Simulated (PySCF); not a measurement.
**H2S (hydrogen sulfide) at NEVPT2(8,6)/SBKJC (core potential)**

What is the vertical singlet–triplet gap of H2S (hydrogen sulfide) at NEVPT2(8,6)/SBKJC (core potential)? The job is set up through a Python script.

The calculation is run with PySCF 2.14.0.

8 further runs of the same task are left out: 8 set aside as unsound or not needed.

**What is known from experiment.**

For the gas, Raman spectroscopy puts the symmetric stretch ν₁ at 2602 cm⁻¹ at room temperature, in a natural fluid inclusion that also holds CH₄, CO₂ and N₂ [3]. Infrared absorption of H₂S diluted in SF₆ has its characteristic peak at 2625 cm⁻¹ [2]. The first is assigned to ν₁ but lies roughly 10 cm⁻¹ below the value of the isolated molecule, as expected for a dense gas mixture. The second is a maximum within the rotational structure, not a band origin, and does not separate the symmetric from the antisymmetric stretch.

In ice at 10 K, H₂S formed from SO₂ and H atoms absorbs at 2559 cm⁻¹ [1]. A small band at 1860 cm⁻¹ in the deuterium experiment is assigned to the D–S stretch of solid D₂S [1]. Both belong to molecules with neighbours, which lower the stretching frequency, so the gas values suit a free-molecule calculation better. Harmonic S–H frequencies should be expected roughly 4% above the measured fundamentals.

Photofragment excitation of jet-cooled H₂S in argon gives a single rovibronic line, 0₀₀–1₁₀ (upper–lower), at 71877.7 cm⁻¹, and a feature dominated by 1₁₀–0₀₀ at 71916.5 cm⁻¹ [4]. The rotationless band origin lies between them. These lines test energy differences between specific levels, not a vertical excitation energy.

Sources

[1] "Chemical pathways of SO2 with hydrogen atoms on interstellar ice analogues" (2024, arXiv:2411.09129)
[2] "Electrochemical and Infrared Absorption Spectroscopy Detection of SF6 Decomposition Products" (2017, doi:10.3390/s17112627)
[3] "Phase transitions in natural C-O-H-N-S fluid inclusions - implications for gas mixtures and the behavior of solid H2S at low temperatures" (2021, doi:10.1038/s41467-021-27269-6)
[4] "Rotational and nuclear-spin level dependent photodissociation dynamics of H2S" (2021, doi:10.1038/s41467-021-24782-6)

This is context; the session makes no direct comparison.

## Step 1: The molecule

H2S: 3 atoms, total charge 0, spin state singlet. As SMILES, `S`. The shape is that of a PBE0-D4/def2-TZVP optimisation.

Bond lengths: S1–H2 1.341 Å, S1–H3 1.341 Å. Angles: H2–S1–H3 92.3°.

## Step 2: A single-point energy at NEVPT2(8,6)/SBKJC (core potential)

Input file job.py:

```python
import numpy
from pyscf import gto, scf, mp, mcscf, mrpt

mol = gto.Mole()
mol.atom = 'S 0.495500 -0.280600 0.243900; H 0.097900 0.997700 0.162400; H -0.593400 -0.717100 -0.406300'
mol.verbose = 3
mol.basis = 'sbkjc'
mol.charge = 0
mol.ecp = {'S': 'sbkjc'}
mol.max_memory = 1860
mol.build()

mf = scf.RHF(mol)
mf.conv_tol = 1e-10
mf.kernel()
if not mf.converged:
    mf = mf.newton().run(mf.mo_coeff, mf.mo_occ)

pt = mp.MP2(scf.addons.convert_to_uhf(mf)).run()
noons, natorbs = mcscf.addons.make_natural_orbitals(pt)
print('natural occupations', numpy.round(noons[:40], 4))
cas = mcscf.CASSCF(mf, 6, 8)
cas.fix_spin_(ss=0.0)
cas.natorb = True
cas.kernel(natorbs)
e_pt2 = mrpt.NEVPT(cas).kernel()
energy = cas.e_tot + e_pt2
print(f'total energy: {energy:.8f} hartree')
```

Command:

```sh
OMP_NUM_THREADS=1 python job.py
```

The log of the run:

```text
converged SCF energy = -11.0506729177533
E(UMP2) = -11.0997961274663  E_corr = -0.0491232097130599
E(SCS-UMP2) = -11.1049810009997  E_corr = -0.0543080832464587
natural occupations [1.9952e+00 1.9915e+00 1.9837e+00 1.9815e+00 1.7900e-02 1.4100e-02
 7.5000e-03 4.2000e-03 2.6000e-03 9.0000e-04 5.0000e-04 4.0000e-04]
CASSCF energy = -11.0901671913760
CASCI E = -11.0901671913760  E(CI) = -16.0982990038742  S^2 = 0.0000000
Sr    (-1)',   E = -0.00896670121934
Si    (+1)',   E = -0.00000000000000
Sijrs (0)  ,   E = 0.00000000000000
Sijr  (+1) ,   E = -0.00000000000000
Srsi  (-1) ,   E = -0.00000000000000
Srs   (-2) ,   E = -0.00953594847035
Sij   (+2) ,   E = 0.00000000000000
Sir   (0)' ,   E = -0.00000000000000
Nevpt2 Energy = -0.018502649689695
total energy: -11.10866984 hartree
```

Wall time 1.2 s (1 thread of Arm Neoverse V1, shared host); peak memory 0.12 GiB.

## Step 3: The triplet

Input file run.py:

```python
import numpy
from pyscf import gto, scf, mp, mcscf, mrpt

molecule = gto.M(
    atom='''
S      0.936359    -0.530257     0.460904
H      0.185004     1.885380     0.306892
H     -1.121363    -1.355123    -0.767796
''',
    unit='bohr',
    ecp={'S': 'sbkjc'},
    max_memory=1860,
    basis='sbkjc',
    verbose=4,
    spin=2,
)

hf = scf.ROHF(molecule)
hf.conv_tol = 1e-10
hf.kernel()
if not hf.converged:
    hf = hf.newton().run(hf.mo_coeff, hf.mo_occ)

pt = mp.MP2(scf.addons.convert_to_uhf(hf)).run()
noons, natorbs = mcscf.addons.make_natural_orbitals(pt)
print('natural occupations', numpy.round(noons[:40], 4))
cas = mcscf.CASSCF(hf, 6, 8)
cas.fix_spin_(ss=2.0)
cas.natorb = True
cas.kernel(natorbs)
e_pt2 = mrpt.NEVPT(cas).kernel()
etot = cas.e_tot + e_pt2
print(f'total energy: {etot:.8f} hartree')
```

Command:

```sh
OMP_NUM_THREADS=1 python run.py
```

The log of the run:

```text
PySCF version 2.14.0

[INPUT] num. atoms = 3
[INPUT] num. electrons = 8
[INPUT] charge = 0
[INPUT] spin (= nelec alpha-beta = 2S) = 2
[INPUT] symmetry False subgroup None
[INPUT] Mole.unit = bohr
[INPUT] Symbol           X                Y                Z      unit          X                Y                Z       unit  Magmom
[INPUT]  1 S      0.495499844040  -0.280599920331   0.243899893222 AA    0.936359000000  -0.530257000000   0.460904000000 Bohr   0.0
[INPUT]  2 H      0.097899900729   0.997700129924   0.162400252614 AA    0.185004000000   1.885380000000   0.306892000000 Bohr   0.0
[INPUT]  3 H     -0.593399744769  -0.717100209594  -0.406300145836 AA   -1.121363000000  -1.355123000000  -0.767796000000 Bohr   0.0

nuclear repulsion = 5.00813214455778
number of shells = 8
number of NR pGTOs = 22
number of NR cGTOs = 12
basis = sbkjc
ecp = {'S': 'sbkjc'}

[... 39 lines left out ...]
converged SCF energy = -10.8149132325449
[... 32 lines left out ...]
sorting_mo_energy = False
[... 18 lines left out ...]
1-step CASSCF converged in   2 macro ( 13 JK   5 micro) steps
[... 2 lines left out ...]
Natural orbital (expansion on meta-Lowdin AOs) in CAS space
[... 27 lines left out ...]
CASSCF energy = -10.8422192699352
[... 2 lines left out ...]
******** <class 'pyscf.mrpt.nevpt2.NEVPT'> ********
NEVPT2 (5e+3e, 6o), ncore = 0, nvir = 6
root = 0
Natural occ [1.99763115 1.9822123  1.97952327 1.         0.99886997 0.04176331]
Natural orbital (expansion on meta-Lowdin AOs) in CAS space
               #1        #2        #3        #4        #5
0 S 3s          -0.91691  -0.00021   0.04296   0.00000   0.00013
0 S 4s          -0.08635  -0.00026   0.10221   0.00000   0.00008
0 S 3px         -0.14030  -0.26324   0.63895   0.47195  -0.21544
[... 8 lines of this table left out ...]
2 H 2s           0.00906  -0.00476   0.02456   0.00000  -0.07035
               #6
0 S 3s          -0.35249
0 S 4s          -0.23644
0 S 3px          0.43217
0 S 3py         -0.24503
0 S 3pz          0.21269
0 S 4px          0.12103
0 S 4py         -0.06864
0 S 4pz          0.05956
1 H 1s           0.49076
1 H 2s          -0.10849
2 H 1s           0.49043
2 H 2s          -0.10839
<CAS-nat-orb|mo-hf>  1      1       -0.91607278
<CAS-nat-orb|mo-hf>  1      3       -0.40099592
<CAS-nat-orb|mo-hf>  2      2       -0.99990816
<CAS-nat-orb|mo-hf>  3      1       -0.40098627
<CAS-nat-orb|mo-hf>  3      3        0.91607328
<CAS-nat-orb|mo-hf>  4      4       -0.99999991
<CAS-nat-orb|mo-hf>  5      5       -0.99961043
<CAS-nat-orb|mo-hf>  6      6       -0.89095821
Sr    (-1)',   E = -0.01157249396717
Si    (+1)',   E = -0.00000000000000
Sijrs (0)  ,   E = 0.00000000000000
Sijr  (+1) ,   E = -0.00000000000000
Srsi  (-1) ,   E = -0.00000000000000
Srs   (-2) ,   E = -0.00996458907666
Sij   (+2) ,   E = 0.00000000000000
Sir   (0)' ,   E = -0.00000000000000
Nevpt2 Energy = -0.021537083043838
total energy: -10.86375635 hartree
```

It took 0.95 s on 1 thread of Arm Neoverse V1, shared host; peak memory 0.12 GiB.

## Step 4: Results

At NEVPT2(8,6)/SBKJC (core potential):

| quantity | value |
| --- | --- |
| singlet: total energy | -11.10867 Eh |
| singlet: dipole moment (Hartree–Fock density) | 2.06 D |
| singlet: HOMO energy (Hartree–Fock orbitals) | -10.60 eV |
| singlet: LUMO energy (Hartree–Fock orbitals) | 4.90 eV |
| singlet: HOMO–LUMO gap (Hartree–Fock orbitals) | 15.49 eV |
| triplet: total energy | -10.86376 Eh |
| triplet: dipole moment (Hartree–Fock density) | 1.30 D |
| vertical energy of the triplet above the singlet | 6.664 eV |

At this shape the triplet lies 6.66 eV (154 kcal/mol) above the singlet.
